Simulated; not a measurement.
We consider CaCl₂ (Pnnm, No. 58), described by PBEsol (plane waves, PAW).

Numerical settings: plane-wave cutoff 520 eV, 8×6×6 k mesh (along the axes of the cell as run), Fermi–Dirac smearing 0.01 eV, scalar-relativistic PAW data made under PBE.

Cell (measured lattice):

Space group Pnnm (No. 58); a = 6.2400 Å, b = 6.4300 Å, c = 4.2000 Å, α = β = γ = 90.00°

| atom | site | symmetry | x | y | z |
|---|---|---|---|---|---|
| Ca | 2a | ..2/m | 0.0000 | 0.0000 | 0.0000 |
| Cl | 4g | ..m | 0.2750 | 0.3250 | 0.0000 |

**Question.** What does this level give for the band gap?

**Answer.** 
* **band gap**: 5.29 eV (direct)

Measured, for comparison: band gap 6.9 eV (temperature not stated, no zero-point or thermal correction; as tabulated in Aguado et al. (1999), arXiv:cond-mat/9901145). Computed (rounded) less measured: band gap -1.61 eV.

Note: cell and atoms aren't relaxed at this level (largest force component 0.15 eV/Å, pressure -0.9 GPa).

The computed numbers hold no vibrational or temperature effects.
